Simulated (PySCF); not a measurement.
Isomers of C4H10S: computed energies against enthalpies of formation

**The experiment to reproduce.**

CRC Handbook of Chemistry and Physics lists, for the gas at 298.15 K: enthalpy of formation of `CC(C)(C)S` -109.6 kJ/mol; enthalpy of formation of `CC(C)CS` (isobutyl mercaptan) -97.3 kJ/mol; enthalpy of formation of `CCCCS` -88 kJ/mol; enthalpy of formation of `CCSCC` (diethyl sulfide) -83.5 kJ/mol.

How close the calculation comes is told at the end.

Differences of these values give the isomerisation enthalpies. Geometries: PBE0-D3(BJ)/def2-TZVP; runs in PySCF, gas phase, with a dispersion term only where the level names one. Total electronic energies (Eh):

```tsv
SMILES	PBE0-D3(BJ)/def2-TZVP
CC(C)(C)S	-556.38683
CC(C)CS	-556.38423
CCCCS	-556.38241
CCSCC	-556.38210
```

Zero-point and thermal terms are left out, so the computed numbers are electronic energies.

## Comparison

Relative to `CC(C)(C)S`, the lowest by measurement, in kJ/mol (measured: enthalpies at 298.15 K; computed: electronic energies):

| SMILES | measured | PBE0-D3(BJ)/def2-TZVP |
| --- | --- | --- |
| CC(C)(C)S | 0.0 | 0.0 |
| CC(C)CS | 12.3 | 6.8 |
| CCCCS | 21.6 | 11.6 |
| CCSCC | 26.1 | 12.4 |

Measured values: -109.6 kJ/mol (298.15 K; CRC Handbook of Chemistry and Physics) for the first row; the others come from the same table. Mean unsigned miss over the other isomers: PBE0-D3(BJ)/def2-TZVP 9.7 kJ/mol. One conformer stands for `CC(C)CS`, `CCCCS` and `CCSCC`, not necessarily the lowest, while the measurement averages over conformers. Where a level misses, the cause wasn't examined.

Shape of the structure used: `[CH3:1][CH:2]([CH3:3])[CH2:4][SH:5]`: C1–C2–C4–S5 63°, H–S5–C4–C2 64°.

Run times: 4 timed runs behind this (PBE0-D3(BJ)/def2-TZVP geometry optimisation; inputs of 15 atoms) needed 56 s to 3.5 min of wall time each, on 1 to 2 threads of various Arm Neoverse and Intel Xeon processors. The hosts were shared with other jobs, which can slow a run.
